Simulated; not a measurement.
**(H2Al-mu-NH2)2 (Al2N2H8): single points with varied inputs**

Aim: run (H2Al-mu-NH2)2 (Al2N2H8) under a spread of inputs, and see what each costs and gives.

Method: the settings change from run to run; program: unnamed code, Gaussian basis.

## Step 1: The geometry

The structure was relaxed beforehand with PBE0-D4/def2-SVP.

12 atoms, charge 0, spin multiplicity 1.

Atoms are counted from 1 here; the program's logs count them from 0.

Bond lengths: Al1–H2 1.595 Å, Al1–H3 1.595 Å, Al1–N4 1.970 Å, Al1–N8 1.971 Å, N4–Al5 1.971 Å, N4–H9 1.021 Å, N4–H10 1.021 Å, Al5–H6 1.595 Å, Al5–H7 1.595 Å, Al5–N8 1.970 Å, N8–H11 1.021 Å, N8–H12 1.021 Å. Angles: H2–Al1–H3 123.5°, H2–Al1–N4 110.0°, H2–Al1–N8 109.9°, H3–Al1–N4 110.0°, H3–Al1–N8 110.1°, N4–Al1–N8 87.5°, Al1–N4–Al5 92.5°, Al1–N4–H9 114.5°, Al1–N4–H10 114.6°, Al5–N4–H9 114.5°, Al5–N4–H10 114.6°, H9–N4–H10 106.1°, N4–Al5–H6 110.0°, N4–Al5–H7 110.0°, N4–Al5–N8 87.5°, H6–Al5–H7 123.5°, H6–Al5–N8 110.1°, H7–Al5–N8 109.9° and more.

As a file:

| atom | x (Å) | y (Å) | z (Å) |
| --- | --- | --- | --- |
| Al1 | -0.34291 | -0.89738 | 1.05009 |
| H2 | -1.74965 | -1.64561 | 0.97128 |
| H3 | 0.69761 | -1.10350 | 2.24147 |
| N4 | -0.57990 | 1.02411 | 0.68674 |
| Al5 | 0.34495 | 0.89783 | -1.04901 |
| H6 | 1.75138 | 1.64675 | -0.97380 |
| H7 | -0.69834 | 1.10265 | -2.23835 |
| N8 | 0.58133 | -1.02385 | -0.68602 |
| H9 | -0.12874 | 1.64191 | 1.36287 |
| H10 | -1.55232 | 1.32949 | 0.62840 |
| H11 | 0.12400 | -1.63883 | -1.36074 |
| H12 | 1.55258 | -1.33357 | -0.63292 |

## Step 2: B2PLYP/6-31G*

The input, in.yaml:

```yaml
crystal:
  periodic: [false, false, false]
  atoms:
    - {symbol: Al, position_ang: [-0.342905, -0.897379, 1.050091]}
    - {symbol: H, position_ang: [-1.749649, -1.645609, 0.971280]}
    - {symbol: H, position_ang: [0.697612, -1.103505, 2.241473]}
    - {symbol: N, position_ang: [-0.579903, 1.024110, 0.686736]}
    - {symbol: Al, position_ang: [0.344950, 0.897832, -1.049012]}
    - {symbol: H, position_ang: [1.751385, 1.646750, -0.973797]}
    - {symbol: H, position_ang: [-0.698345, 1.102648, -2.238353]}
    - {symbol: N, position_ang: [0.581333, -1.023852, -0.686020]}
    - {symbol: H, position_ang: [-0.128741, 1.641914, 1.362872]}
    - {symbol: H, position_ang: [-1.552320, 1.329486, 0.628398]}
    - {symbol: H, position_ang: [0.124001, -1.638829, -1.360736]}
    - {symbol: H, position_ang: [1.552583, -1.333566, -0.632922]}
basis:
  gaussian: {orbitals: "6-31G*"}
hamiltonian: {xc: {name: B2PLYP}}
scf: {omitted_lower_state_checks: [starts]}
output: {forces: true}
```

On the command line:

```console
dft run in.yaml --threads 4 --pin off --events-out ev --progress --plain --max-ram 3916MiB
```

What it wrote:

```text
Functional definition: B2PLYP
  name "B2PLYP"
  cite "Grimme, J. Chem. Phys. 124, 034108 (2006) doi:10.1063/1.2148954"
  cite "Becke, Phys. Rev. A 38, 3098 (1988) doi:10.1103/PhysRevA.38.3098"
  cite "Lee, Yang & Parr, Phys. Rev. B 37, 785 (1988) doi:10.1103/PhysRevB.37.785"
  parameter a = 0.53
  parameter c = 0.27
  exchange = (1 - a)*b88_x + a*exact_x
  correlation = (1 - c)*lyp_c + c*(mp2_os + mp2_ss)
these checks for a lower state are left out or cut short: starts
858 factors; integrals over basis functions are off by at most 7.5e-4 eV
mean field evaluation 1: about -16286.2006 eV, gradient 5.5e1 eV
mean field evaluation 2: about -16286.5491 eV, gradient 5.5e1 eV
mean field evaluation 4: about -16292.3503 eV, gradient 2.6e0 eV
mean field evaluation 8: about -16292.3906 eV, gradient 4.3e-2 eV
mean field evaluation 16: about -16292.3906 eV, gradient 2.0e-6 eV
mean field -16292.39058755 eV, -598.7343107135 hartree, gradient 3.1e-6 eV, S^2 0.000000; 0 other end points of the search recorded, 0 dependent functions left out
12 core orbitals not correlated: weight in the atoms' cores, before any rotation towards them, 1.000 or more for the frozen orbitals, at most 0.000 for the correlated occupied ones
reference -16292.39078291 eV, -598.7343178928 hartree; 12, 12 occupied and 60, 60 virtual orbitals, 858 factors
second order -15.04426219 eV of doubles, -0.00000000 eV of singles
the calculation of the forces begins
Total energy: -16296.45273370 eV, -598.8835918311 hartree
Atom 0 at    -0.342905    -0.897379     1.050091 Å, force    -0.051202    -0.146027     0.163751 eV/Å
Atom 1 at    -1.749649    -1.645609     0.971280 Å, force     0.034710     0.017240     0.006547 eV/Å
Atom 2 at     0.697612    -1.103505     2.241473 Å, force    -0.026551     0.002322    -0.027807 eV/Å
Atom 3 at    -0.579903     1.024110     0.686736 Å, force    -0.101401     0.194235     0.124142 eV/Å
Atom 4 at     0.344950     0.897832    -1.049012 Å, force     0.053492     0.145886    -0.163048 eV/Å
Atom 5 at     1.751385     1.646750    -0.973797 Å, force    -0.034206    -0.017165    -0.004949 eV/Å
Atom 6 at    -0.698345     1.102648    -2.238353 Å, force     0.028101    -0.001979     0.027236 eV/Å
Atom 7 at     0.581333    -1.023852    -0.686020 Å, force     0.088530    -0.196126    -0.130360 eV/Å
Atom 8 at    -0.128741     1.641914     1.362872 Å, force     0.004937    -0.070687    -0.058490 eV/Å
Atom 9 at    -1.552320     1.329486     0.628398 Å, force     0.065131    -0.059211    -0.027762 eV/Å
Atom 10 at     0.124001    -1.638829    -1.360736 Å, force     0.001513     0.069360     0.058051 eV/Å
Atom 11 at     1.552583    -1.333566    -0.632922 Å, force    -0.063054     0.062151     0.032689 eV/Å
Dipole moment:    -0.000091     0.000015    -0.000046 e Å
Checks for a lower state left out: starts
```

Run time: 3 s. Hardware: 4 threads of Arm Neoverse V2, shared host.

Largest force 0.252 eV/Å, dipole 0.00 D.

## Step 3: B97M-V/STO-3G

Changes to in.yaml since step 2:

```diff
@@ -16,5 +16,4 @@
 basis:
-  gaussian: {orbitals: "6-31G*"}
-hamiltonian: {xc: {name: B2PLYP}}
+  gaussian: {orbitals: STO-3G}
+hamiltonian: {xc: {name: B97M-V}}
 scf: {omitted_lower_state_checks: [starts]}
-output: {forces: true}
```

Same command.

What it wrote:

```text
Functional definition: B97M-V
  name "B97M-V"
  cite "Mardirossian & Head-Gordon, J. Chem. Phys. 142, 074111 (2015) doi:10.1063/1.4907719"
  cite "Becke, J. Chem. Phys. 107, 8554 (1997) doi:10.1063/1.475007"
  cite "Vydrov & Van Voorhis, J. Chem. Phys. 133, 244103 (2010) doi:10.1063/1.3521275"
  # Of w^i u^j: cxij and so on, Table III.
  parameter cx00 = 1.000
  parameter cx01 = 1.308
  parameter cx02 = 1.901
  parameter cx10 = 0.416
  parameter cx11 = 3.070
  parameter css00 = 1.000
  parameter css02 = -1.855
  parameter css10 = -5.668
  parameter css32 = -20.497
  parameter css42 = -20.364
  parameter cos00 = 1.000
  parameter cos01 = 1.573
  parameter cos03 = -6.298
  parameter cos10 = 2.535
  parameter cos32 = -6.427
  parameter b = 6.0
  parameter c = 0.01
  gx(w, u) = cx00 + cx01*u + cx02*u^2 + (cx10 + cx11*u)*w
  gss(w, u) = css00 + css02*u^2 + css10*w + (css32*w^3 + css42*w^4)*u^2
  gos(w, u) = cos00 + cos01*u + cos03*u^3 + cos10*w + cos32*w^3*u^2
  exchange = spin_sum(e_x_unif_s*gx(b97_w, b97_u_x))
  correlation = spin_sum(e_c_pw_mod_same_spin*gss(b97_w, b97_u_same))
      + integral(e_c_pw_mod_opposite_spin*gos(b97_w_opposite, b97_u_opposite)) + vv10(b, c)
these checks for a lower state are left out or cut short: starts
435 factors; integrals over basis functions are off by at most 7.9e-5 eV
mean field evaluation 1: about -16106.8225 eV, gradient 3.1e1 eV
mean field evaluation 2: about -16107.3113 eV, gradient 2.8e1 eV
mean field evaluation 4: about -16109.6907 eV, gradient 5.4e-1 eV
mean field evaluation 8: about -16109.6114 eV, gradient 6.6e-4 eV
mean field -16109.61141784 eV, -592.0173001188 hartree, gradient 3.5e-6 eV, S^2 0.000000; 0 other end points of the search recorded, 0 dependent functions left out
reference -16109.61145790 eV, -592.0173015910 hartree; 24, 24 occupied and 12, 12 virtual orbitals, 435 factors
Total energy: -16109.61145790 eV, -592.0173015910 hartree
Checks for a lower state left out: starts
```

It took 1.9 s on 4 threads of Arm Neoverse V2, shared host.

## Step 4: SPW92/6-31++G**

This run has coordinates scaled by 1.25, density fitting with def2-universal-jkfit, a point charge of 1.00 e beside it.

The input, in.yaml:

```yaml
crystal:
  periodic: [false, false, false]
  atoms:
    - {symbol: Al, position_ang: [-0.428632, -1.121724, 1.312614]}
    - {symbol: H, position_ang: [-2.187061, -2.057011, 1.214100]}
    - {symbol: H, position_ang: [0.872015, -1.379382, 2.801841]}
    - {symbol: N, position_ang: [-0.724879, 1.280138, 0.858420]}
    - {symbol: Al, position_ang: [0.431188, 1.122290, -1.311264]}
    - {symbol: H, position_ang: [2.189232, 2.058438, -1.217247]}
    - {symbol: H, position_ang: [-0.872932, 1.378310, -2.797941]}
    - {symbol: N, position_ang: [0.726666, -1.279815, -0.857525]}
    - {symbol: H, position_ang: [-0.160927, 2.052392, 1.703590]}
    - {symbol: H, position_ang: [-1.940400, 1.661857, 0.785497]}
    - {symbol: H, position_ang: [0.155001, -2.048536, -1.700920]}
    - {symbol: H, position_ang: [1.940728, -1.666958, -0.791152]}
basis:
  gaussian: {orbitals: "6-31++G**", fitting: {mean_field: def2-universal-jkfit}, point_charges: [{charge: 1.00, position_ang: [5.188, -0.137, 0.720]}]}
hamiltonian: {xc: {name: SPW92}}
scf: {omitted_lower_state_checks: [starts]}
```

The command is unchanged.

What it wrote:

```text
Functional definition: SPW92
  name "SPW92"
  cite "Dirac, Proc. Camb. Phil. Soc. 26, 376 (1930) doi:10.1017/S0305004100016108"
  cite "Slater, Phys. Rev. 81, 385 (1951) doi:10.1103/PhysRev.81.385"
  cite "Perdew & Wang, Phys. Rev. B 45, 13244 (1992) doi:10.1103/PhysRevB.45.13244"
  exchange = slater_x
  correlation = pw_c
these checks for a lower state are left out or cut short: starts
554 factors; integrals over basis functions are off by at most 4.0e-1 eV
mean field evaluation 1: about -16194.3690 eV, gradient 9.6e1 eV
mean field evaluation 2: about -16054.0700 eV, gradient 2.0e2 eV
mean field evaluation 4: about -16212.9416 eV, gradient 1.9e1 eV
mean field evaluation 8: about -16214.8313 eV, gradient 4.0e-1 eV
mean field evaluation 16: about -16214.8337 eV, gradient 1.4e-4 eV
mean field -16214.83373817 eV, -595.8841490688 hartree, gradient 5.8e-5 eV, S^2 0.000000; 0 other end points of the search recorded, 0 dependent functions left out
reference -16214.83383026 eV, -595.8841524529 hartree; 24, 24 occupied and 108, 108 virtual orbitals, 554 factors
Total energy: -16214.83383026 eV, -595.8841524529 hartree
Checks for a lower state left out: starts
```

It took 0.6 s on 4 threads of Arm Neoverse V2, shared host.

## Step 5: HSE06/aug-cc-pVDZ

Options: charge -1, multiplicity 2, atoms shaken by 0.15 Å, density fitting with def2-universal-jkfit, a grid of angular degree 47, D4 dispersion.

The input, in.yaml:

```yaml
crystal:
  periodic: [false, false, false]
  atoms:
    - {symbol: Al, position_ang: [-0.381577, -0.833112, 1.361731]}
    - {symbol: H, position_ang: [-1.608758, -1.517137, 1.040041]}
    - {symbol: H, position_ang: [1.084321, -1.185366, 2.303550]}
    - {symbol: N, position_ang: [-0.784589, 0.910516, 0.379081]}
    - {symbol: Al, position_ang: [0.035220, 0.849982, -1.143182]}
    - {symbol: H, position_ang: [1.816677, 1.635419, -1.076338]}
    - {symbol: H, position_ang: [-0.737242, 1.065315, -2.275132]}
    - {symbol: N, position_ang: [0.470601, -0.949164, -0.650109]}
    - {symbol: H, position_ang: [-0.075702, 1.400473, 1.187560]}
    - {symbol: H, position_ang: [-1.466377, 1.146600, 0.532279]}
    - {symbol: H, position_ang: [0.230067, -1.661326, -1.367192]}
    - {symbol: H, position_ang: [1.610465, -1.349523, -0.585701]}
basis:
  gaussian: {orbitals: aug-cc-pVDZ, fitting: {mean_field: def2-universal-jkfit}, final_grid: {core_spheres: 20, valence_spheres: 16, degree: 47}}
total_charge: -1
magnetization: {spin_polarized: true, initial_magnetization: 1}
hamiltonian: {xc: {name: HSE06}, dispersion: d4}
output: {forces: true}
```

Launched as before.

What it wrote:

```text
Functional definition: HSE06
  name "HSE06"
  cite "Heyd, Scuseria & Ernzerhof, J. Chem. Phys. 118, 8207 (2003) doi:10.1063/1.1564060"
  cite "Krukau, Vydrov, Izmaylov & Scuseria, J. Chem. Phys. 125, 224106 (2006) doi:10.1063/1.2404663"
  cite "Heyd & Scuseria, J. Chem. Phys. 120, 7274 (2004) doi:10.1063/1.1668634"
  cite "Ernzerhof & Perdew, J. Chem. Phys. 109, 3313 (1998) doi:10.1063/1.476928"
  cite "Perdew, Burke & Ernzerhof, Phys. Rev. Lett. 77, 3865 (1996) doi:10.1103/PhysRevLett.77.3865"
  parent pbe
  parameter a = 0.25
  parameter omega = 0.11/bohr
  # The whole range is PBE's own exchange, as in plane waves. The composition of these papers is wPBEh.
  exchange = pbe_x - a*pbe_x_sr(omega) + a*exact_x_sr(omega)
  correlation = pbe_c
554 factors; integrals over basis functions are off by at most 4.4e-1 eV
554 factors; integrals over basis functions are off by at most 5.8e-6 eV
mean field evaluation 1: about -16281.4436 eV, gradient 4.6e1 eV
mean field evaluation 2: about -16254.5247 eV, gradient 8.4e1 eV
mean field evaluation 4: about -16290.4961 eV, gradient 3.9e0 eV
mean field evaluation 8: about -16290.6232 eV, gradient 1.1e-1 eV
mean field evaluation 16: about -16290.6234 eV, gradient 1.1e-4 eV
mean field evaluation 32: about -16290.0358 eV, gradient 3.7e0 eV
mean field -16290.62336544 eV, -598.6693664988 hartree, gradient 3.7e-5 eV, S^2 0.751433; 8 other end points of the search recorded, 0 dependent functions left out
the calculation of the forces begins
reference -16290.62343579 eV, -598.6693690841 hartree; 25, 24 occupied and 147, 148 virtual orbitals, 554 factors
Total energy: -16290.88617476 eV, -598.6790245630 hartree
Atom 0 at    -0.381577    -0.833112     1.361731 Å, force     3.168718     0.797950    -0.564552 eV/Å
Atom 1 at    -1.608758    -1.517137     1.040041 Å, force    -2.341464    -1.812169    -0.012933 eV/Å
Atom 2 at     1.084321    -1.185366     2.303550 Å, force    -1.259831     0.247947    -0.741962 eV/Å
Atom 3 at    -0.784589     0.910516     0.379081 Å, force    31.191055    -8.005023    -0.280500 eV/Å
Atom 4 at     0.035220     0.849982    -1.143182 Å, force     6.131800    -0.242965     0.318424 eV/Å
Atom 5 at     1.816677     1.635419    -1.076338 Å, force    -1.707296    -0.421553    -0.108643 eV/Å
Atom 6 at    -0.737242     1.065315    -2.275132 Å, force    -2.313869     0.588783    -3.476998 eV/Å
Atom 7 at     0.470601    -0.949164    -0.650109 Å, force     4.905895    -3.524440    -0.381111 eV/Å
Atom 8 at    -0.075702     1.400473     1.187560 Å, force    -2.531965    -0.981149    -2.614664 eV/Å
Atom 9 at    -1.466377     1.146600     0.532279 Å, force   -30.699223    10.974047     7.243828 eV/Å
Atom 10 at     0.230067    -1.661326    -1.367192 Å, force    -0.596922     0.311248     0.679256 eV/Å
Atom 11 at     1.610465    -1.349523    -0.585701 Å, force    -3.946897     2.067324    -0.060146 eV/Å
Dipole moment:    -0.020182    -0.376717    -1.053716 e Å
```

Run time: 17 s. Hardware: 4 threads of Arm Neoverse V2, shared host; peak memory 0.81 GiB.

Largest force 33.397 eV/Å, ⟨S²⟩ 0.751.

## Step 6: The runs in one table

| level | charge | multiplicity | geometry | functions | energy (eV) | time |
| --- | --- | --- | --- | --- | --- | --- |
| B2PLYP/6-31G* | 0 | 1 | relaxed | 84 | -16296.453 | 3 s |
| B97M-V/STO-3G | 0 | 1 | relaxed | 36 | -16109.611 | 1.9 s |
| SPW92/6-31++G** | 0 | 1 | scaled, point charge | 132 | -16214.834 | 0.6 s |
| HSE06/aug-cc-pVDZ | -1 | 2 | shaken | 172 | -16290.886 | 17 s |

## Step 7: Summary of results

```
                                         quantity                    value
                                             runs                        4
                                         quickest   SPW92/6-31++G**, 0.6 s
                                          slowest  HSE06/aug-cc-pVDZ, 17 s
spread of total energies, same state and geometry                 186.8 eV
```

What this shows: Run time spans a factor of 28, from SPW92/6-31++G** to HSE06/aug-cc-pVDZ. The jobs differ in tasks and options as well as level. The totals spread over 187 eV; they can't be compared across methods or bases. At the PBE0-D4/def2-SVP geometry and in the same state, runs without warnings or point charges leave forces up to 0.25 eV/Å (B2PLYP/6-31G*).
